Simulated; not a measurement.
# AlH4 (doublet): wave-function methods side by side at distance Al1–H4 along a hydrogen transfer = 1.685 Å, cc-pVDZ, part 2 of 2

Gaussian basis; cc-pVDZ, core rule «outside noble gas», up to 5 orbitals frozen. Earlier steps stand in the parts before.

### Step 9. CCSDTQ on ROHF

The input, in.yaml:

```yaml
crystal:
  periodic: [false, false, false]
  atoms:
    - {symbol: Al, position_ang: [-0.101503, 0.000000, 0.000000]}
    - {symbol: H, position_ang: [-0.894427, 1.373384, 0.000000]}
    - {symbol: H, position_ang: [-0.894427, -1.373384, 0.000000]}
    - {symbol: H, position_ang: [1.583497, 0.000000, 0.000000]}
    - {symbol: H, position_ang: [2.922497, 0.000000, 0.000000]}
basis:
  gaussian: {orbitals: cc-pVDZ}
magnetization: {spin_polarized: false, initial_magnetization: 1}
correlation: {method: ccsdtq, electrons: outside_noble_gas}
```

Run with:

```bash
> dft run in.yaml --threads 2 --pin off --events-out ev --progress --plain --max-ram 16896MiB --backend cuda --devices 0, --max-vram 18GiB
```

The program printed (excerpt; [...] marks lines left out):

```text
Functional definition: HF
  name "HF"
  cite "Fock, Z. Phys. 61, 126 (1930) doi:10.1007/BF01340294"
  parent pbe
[...]
681 factors; integrals over basis functions are off by at most 2.2e-7 eV
[...]
mean field -6642.62490495 eV, -244.1119627242 hartree, gradient 1.9e-6 eV, S^2 0.750000; 0 other end points of the search recorded, 0 dependent functions left out
5 core orbitals not correlated: weight in the atoms' cores, before any rotation towards them, 1.000 or more for the frozen orbitals, at most 0.000 for the correlated occupied ones
reference -6642.62490495 eV, -244.1119627242 hartree; 4, 3 occupied and 29, 30 virtual orbitals, 681 factors
second order -2.25370560 eV of doubles, -0.04461633 eV of singles
cycle   1  -2.81099458 eV  change   -5.1e-1 eV  update   5.9e-2
[...]
cycle  16  -3.09810145 eV  change    3.2e-7 eV  update   5.0e-7
Total energy: -6645.72300640 eV, -244.2258158525 hartree
```

Wall time 8.5 s (1 × H100 (card shared with other runs) with 2 threads of AMD EPYC 7R13, shared host); peak host memory 0.85 GiB.

From the report: correlation -3.0981 eV; T1 0.027; largest double amplitude 0.04.

### Step 10. CCSDTQ on UHF

in.yaml, as its differences from that of step 9:

```diff
@@ -10,3 +10,3 @@
   gaussian: {orbitals: cc-pVDZ}
-magnetization: {spin_polarized: false, initial_magnetization: 1}
+magnetization: {spin_polarized: true, initial_magnetization: 1}
 correlation: {method: ccsdtq, electrons: outside_noble_gas}
```

The command is unchanged.

The program printed (excerpt; [...] marks lines left out):

```text
Functional definition: HF
  name "HF"
  cite "Fock, Z. Phys. 61, 126 (1930) doi:10.1007/BF01340294"
  parent pbe
[...]
681 factors; integrals over basis functions are off by at most 2.2e-7 eV
[...]
mean field -6642.71467971 eV, -244.1152618856 hartree, gradient 2.3e-6 eV, S^2 0.765903; 0 other end points of the search recorded, 0 dependent functions left out
5 core orbitals not correlated: weight in the atoms' cores, before any rotation towards them, 1.000 or more for the frozen orbitals, at most 0.000 for the correlated occupied ones
reference -6642.71467971 eV, -244.1152618856 hartree; 4, 3 occupied and 29, 30 virtual orbitals, 681 factors
second order -2.22280191 eV of doubles, -0.00000000 eV of singles
cycle   1  -2.72734336 eV  change   -5.0e-1 eV  update   5.7e-2
[...]
cycle  16  -3.00837468 eV  change    4.0e-7 eV  update   4.5e-7
Total energy: -6645.72305439 eV, -244.2258176160 hartree
```

Run time: 9 s. Hardware: 1 × H100 (card shared with other runs) with 2 threads of AMD EPYC 7R13, shared host; peak host memory 0.85 GiB.

From the report: ⟨S²⟩ of the determinant 0.766 (pure doublet: 0.75); correlation -3.0084 eV; T1 0.016; largest double amplitude 0.04.

### Step 11. CASSCF and MRCISD+Q, 3 electrons in 3 orbitals

in.yaml, as its differences from that of step 10:

```diff
@@ -10,3 +10,3 @@
   gaussian: {orbitals: cc-pVDZ}
-magnetization: {spin_polarized: true, initial_magnetization: 1}
-correlation: {method: ccsdtq, electrons: outside_noble_gas}
+magnetization: {spin_polarized: false, initial_magnetization: 1}
+correlation: {method: fic_mrcisd_q, electrons: outside_noble_gas, active_space: {window: {electrons: 3, orbitals: 3}}}
```

Run with:

```bash
> dft run in.yaml --threads 1 --pin off --events-out ev --progress --plain --max-ram 2816MiB --backend cpu
```

The program printed (excerpt; [...] marks lines left out):

```text
Functional definition: HF
  name "HF"
  cite "Fock, Z. Phys. 61, 126 (1930) doi:10.1007/BF01340294"
  parent pbe
[...]
354 factors; integrals over basis functions are off by at most 1.7e-3 eV
[...]
mean field -6642.62485805 eV, -244.1119610004 hartree, gradient 1.9e-6 eV, S^2 0.750000; 0 other end points of the search recorded, 0 dependent functions left out
reference -6642.62485805 eV, -244.1119610004 hartree; 9, 8 occupied and 29, 30 virtual orbitals, 354 factors
state -6643.07673935 eV, -244.1285673319 hartree
contracted CI cycle   1: correlation 0.00000000 eV, 0.0000000000 hartree, residual 1.17e1 eV
contracted CI cycle   2: correlation -2.42413630 eV, -0.0890853660 hartree, residual 1.95e0 eV
contracted CI cycle   3: correlation -2.49726587 eV, -0.0917728280 hartree, residual 5.23e-1 eV
contracted CI cycle   4: correlation -2.50335487 eV, -0.0919965946 hartree, residual 1.68e-1 eV
contracted CI cycle   5: correlation -2.50394639 eV, -0.0920183327 hartree, residual 5.65e-2 eV
contracted CI cycle   6: correlation -2.50401557 eV, -0.0920208748 hartree, residual 2.18e-2 eV
contracted CI cycle   7: correlation -2.50402599 eV, -0.0920212578 hartree, residual 7.31e-3 eV
contracted CI cycle   8: correlation -2.50402708 eV, -0.0920212980 hartree, residual 2.42e-3 eV
contracted CI cycle   9: correlation -2.50402720 eV, -0.0920213024 hartree, residual 7.38e-4 eV
state -6643.07673935 eV, -244.1285673319 hartree; corrected -6645.72642194 eV, -244.2259413710 hartree
Total energy: -6645.72642194 eV, -244.2259413710 hartree
```

Wall time 0.55 s (1 thread of AMD EPYC 7R13, shared host).

From the report: 9 determinants; active occupations 1.97, 1.00, 0.03.

### Step 12. CASSCF and NEVPT2, 3 electrons in 3 orbitals

in.yaml, as its differences from that of step 11:

```diff
@@ -11,2 +11,2 @@
 magnetization: {spin_polarized: false, initial_magnetization: 1}
-correlation: {method: fic_mrcisd_q, electrons: outside_noble_gas, active_space: {window: {electrons: 3, orbitals: 3}}}
+correlation: {method: sc_nevpt2, electrons: outside_noble_gas, active_space: {window: {electrons: 3, orbitals: 3}}}
```

Same command.

The program printed:

```text
Functional definition: HF
  name "HF"
  cite "Fock, Z. Phys. 61, 126 (1930) doi:10.1007/BF01340294"
  parent pbe
  exchange = exact_x
  correlation = 0
354 factors; integrals over basis functions are off by at most 1.7e-3 eV
mean field evaluation 1: about -6641.5598 eV, gradient 8.4e0 eV
mean field evaluation 2: about -6641.5772 eV, gradient 8.5e0 eV
mean field evaluation 4: about -6642.5723 eV, gradient 1.3e0 eV
mean field evaluation 8: about -6642.6248 eV, gradient 3.1e-2 eV
mean field -6642.62485805 eV, -244.1119610004 hartree, gradient 1.9e-6 eV, S^2 0.750000; 0 other end points of the search recorded, 0 dependent functions left out
reference -6642.62485805 eV, -244.1119610004 hartree; 9, 8 occupied and 29, 30 virtual orbitals, 354 factors
state -6643.07673935 eV, -244.1285673319 hartree
state -6643.07673935 eV, -244.1285673319 hartree; corrected -6644.97826085 eV, -244.1984469582 hartree
Total energy: -6644.97826085 eV, -244.1984469582 hartree
```

Wall time 0.49 s (1 thread of AMD EPYC 7R13, shared host).

From the report: 9 determinants; active occupations 1.97, 1.00, 0.03.

### Step 13. Full CI

in.yaml, as its differences from that of step 12:

```diff
@@ -11,2 +11,2 @@
 magnetization: {spin_polarized: false, initial_magnetization: 1}
-correlation: {method: sc_nevpt2, electrons: outside_noble_gas, active_space: {window: {electrons: 3, orbitals: 3}}}
+correlation: {method: fci, electrons: outside_noble_gas}
```

Run with:

```bash
> dft run in.yaml --threads 2 --pin off --events-out ev --progress --plain --max-ram 16896MiB --backend cuda --devices 0, --max-vram 18GiB
```

The program printed:

```text
Functional definition: HF
  name "HF"
  cite "Fock, Z. Phys. 61, 126 (1930) doi:10.1007/BF01340294"
  parent pbe
  exchange = exact_x
  correlation = 0
681 factors; integrals over basis functions are off by at most 2.2e-7 eV
mean field evaluation 1: about -6641.5597 eV, gradient 8.4e0 eV
mean field evaluation 2: about -6641.5772 eV, gradient 8.5e0 eV
mean field evaluation 4: about -6642.5725 eV, gradient 1.3e0 eV
mean field evaluation 8: about -6642.6249 eV, gradient 3.1e-2 eV
mean field -6642.62490495 eV, -244.1119627242 hartree, gradient 1.9e-6 eV, S^2 0.750000; 0 other end points of the search recorded, 0 dependent functions left out
mean field evaluation 16: about -6641.6067 eV, gradient 7.4e0 eV
5 core orbitals not correlated: weight in the atoms' cores, before any rotation towards them, 1.000 or more for the frozen orbitals, at most 0.000 for the correlated occupied ones
reference -6642.62490495 eV, -244.1119627242 hartree; 4, 3 occupied and 29, 30 virtual orbitals, 681 factors
state -6645.72301550 eV, -244.2258161867 hartree
Total energy: -6645.72301550 eV, -244.2258161867 hartree
```

Run time: 9.5 s. Hardware: 1 × H100 (card shared with other runs) with 2 threads of AMD EPYC 7R13, shared host; peak host memory 0.89 GiB.

From the report: 55,991,320 determinants, symmetry A1.

### Step 14. Natural occupations

Natural occupations of the FCI state about the gap (report; correlated orbitals 1 to 10): 1.959, 1.951, 1.947, 0.996, 0.035, 0.020, 0.019, 0.012, 0.008, 0.008. The count of effectively unpaired electrons, Σ n²(2 − n)², is 1.04; a single determinant of this spin has 1.

### Step 15. All levels against the top one

The yardstick is full CI for this spin, exact in this basis with these frozen cores. Rows without a time come out of other runs: HF, MP2 and CCSD of CCSD(T), CCSDT of CCSDT(Q), CASSCF and MRCISD of the multireference runs. The times of RCCSD(T), UCCSD(T) include forces.

Differences are taken before rounding.

| method | energy from the lowest RHF (meV) | from FCI (meV) | time |
| --- | --- | --- | --- |
| RHF | 0.0 | +3098.2 |  |
| UHF | -89.8 | +3008.4 |  |
| RMP2 | -2298.3 | +799.9 |  |
| UMP2 | -2312.5 | +785.6 |  |
| CISD | -2918.2 | +180.0 | 0.64 s |
| RCCSD | -3041.4 | +56.8 |  |
| UCCSD | -3042.8 | +55.4 |  |
| RCCSD(T) | -3082.1 | +16.0 | 1.2 s |
| UCCSD(T) | -3082.3 | +15.9 | 0.98 s |
| BCCD(T) | -3082.8 | +15.4 | 0.74 s |
| RCCSDT | -3096.6 | +1.5 |  |
| UCCSDT | -3096.7 | +1.4 |  |
| RCCSDT(Q) | -3097.7 | +0.5 | 4.5 s |
| UCCSDT(Q) | -3097.8 | +0.4 | 4.1 s |
| RCCSDTQ | -3098.1 | 0.0 | 8.5 s (GPU) |
| UCCSDTQ | -3098.2 | 0.0 | 9 s (GPU) |
| CASSCF pair | -451.9 | +2646.3 |  |
| NEVPT2 pair | -2353.4 | +744.8 | 0.49 s |
| MRCISD pair | -2955.9 | +142.2 |  |
| MRCISD+Q pair | -3101.6 | -3.4 | 0.55 s |
| FCI | -3098.2 | 0 | 9.5 s (GPU) |

Some runs used a GPU and others CPU threads alone; cost is compared among the CPU runs only.

Among the levels timed on like hardware, those that no quicker one beats, quickest first: NEVPT2 pair (0.49 s, +744.8 meV); MRCISD+Q pair (0.55 s, -3.4 meV); UCCSDT(Q) (4.1 s, +0.4 meV).

### Step 16. Results

What follows sums up all 2 parts.

| quantity | value |
| --- | --- |
| FCI below the RHF energy | -3.0982 eV |
| RMP2 from FCI | +799.9 meV |
| UMP2 from FCI | +785.6 meV |
| RCCSD from FCI | +56.8 meV |
| RCCSD(T) from FCI | +16.0 meV |
| UCCSD(T) from FCI | +15.9 meV |
| RCCSDT(Q) from FCI | +0.5 meV |
| UCCSDT(Q) from FCI | +0.4 meV |
| NEVPT2 pair from FCI | +744.8 meV |
| MRCISD+Q pair from FCI | -3.4 meV |
| levels within 1 kcal/mol (43 meV) | RCCSD(T), UCCSD(T), BCCD(T), RCCSDT, UCCSDT, RCCSDT(Q), UCCSDT(Q), RCCSDTQ, UCCSDTQ, MRCISD+Q pair |
| T1 diagnostic | 0.027 |
| effectively unpaired electrons | 1.04 |

**Reading.** RCCSD(T) misses by +16.0 meV, 0.5 % of the correlation energy. MRCISD+Q pair falls below full CI: the +Q correction isn't variational, and the cores differ from full CI's. One determinant dominates. Of the multireference levels listed MRCISD+Q pair comes nearest in total energy (-3.4 meV), which doesn't show that its space is the better one. These misses are within one basis, not against nature; the frozen cores of restricted and unrestricted runs differ, which can shift their rows.

For cost: UCCSDT(Q) gets within 0.4 meV in 4.1 s; the quickest level in the cost chart, NEVPT2 pair, takes 0.49 s and misses by 744.8 meV.
